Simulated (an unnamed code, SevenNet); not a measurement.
**Cohesive energy of zinc-blende CdS (metastable phase): levels of theory against measurement**

Reference value: 2.87 eV/atom (measured, zero-point energy (9/8 kB θD) added and atomic spin-orbit splittings removed, spin-orbit-averaged atoms; as tabulated in Albrecht et al. (1997), arXiv:cond-mat/9706128).

Question: What do SevenNet-l3i5, LDA, PBE, PBEsol-D3(BJ), r²SCAN-D4 give, and how far is each from the reference?

Answer: 
```tsv
level (code)	value (eV/atom)	cell (Å³/atom)	error (eV/atom)
SevenNet-l3i5 (SevenNet)	2.68	26.20	-0.19
LDA (unnamed code)	3.33	23.85	+0.46
PBE (unnamed code)	2.56	26.02	-0.31
PBEsol-D3(BJ) (unnamed code)	3.20	24.00	+0.33
r²SCAN-D4 (unnamed code)	2.94	25.10	+0.07
```

Leaving aside SevenNet-l3i5, which can be fitted to such values or carry a doubt: Closest of these to the reference: r²SCAN-D4 (+0.07 eV/atom). LDA (+0.46 eV/atom) lies farthest from it. Of these only r²SCAN-D4 lands within 0.2 eV/atom.

SevenNet-l3i5: free atoms can lie outside what these potentials were trained on. Each level is taken at its own relaxed cell. Cutoffs differ between the levels. The unnamed code's density-functional and Hartree–Fock values are scalar-relativistic unless marked +SOC, with PAW data made under PBE.

Machine-learned potentials (SevenNet-l3i5) are trained on DFT data, which may include these solids.

Differences are worked out from the printed values.

The unnamed code is an electronic-structure program.
